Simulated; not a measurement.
According to the unnamed program at the PBE+D3(BJ) level (PAW), Ni in the fcc (Cu type) structure (Fm-3m) relaxes to a = 3.478 Å. Ni has 12 nearest neighbours from 2.46 Å (cuboctahedral).

Electronic character: metallic (no gap). The magnetic state found is ferromagnetic.

An equation-of-state fit gives a bulk modulus of 218 GPa. The relaxed-ion elastic constants in GPa are C11 = 306, C12 = 176, C44 = 150. The elastic constants imply a Debye temperature near 515 K.

Measured, for comparison: a (Å) 3.508 [static lattice; 0 K; as given in Daniel Mejia-Rodriguez, S. B. Trickey, Physical review. B. (2018), arXiv:1807.09216] against 3.478; B₀ (GPa) 192 [static lattice; 0 K; as given in Daniel Mejia-Rodriguez, S. B. Trickey, Physical review. B. (2018), arXiv:1807.09216] against 218; C11 (GPa) 261 [0 K or low temperature; 0 K; as given in Changle Li, Song Lu, Levente Vitos, Scripta Materialia (2021), arXiv:2102.01972] against 306. The calculation is for a static lattice.

The cell was relaxed with PBE+D3(BJ) under the symmetry of its start. Spin order of the final state: ferromagnetic, chosen from 3 collinear starts compared on coarse meshes (ties went to the first, and starts can fall back to one state), not a proven ground state. Textbook magnetic order: ferromagnetic. The pairwise dispersion correction was not fitted to metals. As this level gives no gap, shear constants depend on the k-mesh and smearing (Fermi–Dirac, 0.1 eV here). On the denser mesh and wider smearing of the elastic run this cell carries a stress of 0.3 GPa.

Potentials: the later of the program's two PAW sets.
